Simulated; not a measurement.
In DFT-LDA with PAW potentials, InAgTe₂ in the chalcopyrite structure (I-42d) relaxes to a = 6.353 Å, c = 12.638 Å. In has 4 nearest neighbours from 2.78 Å (tetrahedral); Te has 4 nearest neighbours from 2.71 Å (tetrahedral); Ag has 4 nearest neighbours from 2.71 Å (tetrahedral). Its formation energy from the elements is -0.21 eV/atom, with no fitted shifts.

Electronic character: no gap, with almost no states at the Fermi level (zero-gap or semimetallic).

The highest mode at Γ lies at 171 cm⁻¹.

Measured, for comparison: gap (eV) 1.04 [direct or pseudo-direct at Γ; temperature not stated; as given in Arghya Ghosh, Subrata Jana, Dimple Rani et al., Physical review. B. (2024), arXiv:2401.16805] against 0.00 (no spin–orbit coupling). The calculation is for a static lattice.

Symmetry was held in the LDA relaxation; of distortions, only those at the zone centre were tested. No spin polarisation was allowed. As this level gives no gap, phonon frequencies hold no LO–TO term and depend on the k-mesh and smearing (Fermi–Dirac, 0.1 eV here). The references are the lowest solids computed at this level, not always the standard phases. Spin–orbit coupling is left out wherever it is not named.

Potentials: the later of the program's two PAW sets.
